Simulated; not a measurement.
According to PBE (plane waves, PAW), Ca in the fcc (Cu type) structure (Fm-3m) relaxes to a = 5.526 Å. Ca has 12 nearest neighbours from 3.91 Å (cuboctahedral).

Electronic character: metallic (no gap).

Measured, for comparison: a (Å) 5.553 [static lattice; 0 K; as given in Gábor I. Csonka, John P. Perdew, Adrienn Ruzsinszky et al., Physical Review B (2009), arXiv:0903.4037] against 5.526. The calculation is for a static lattice.

Symmetry was held in the PBE relaxation.

Potentials: the earlier of the program's two PAW sets.
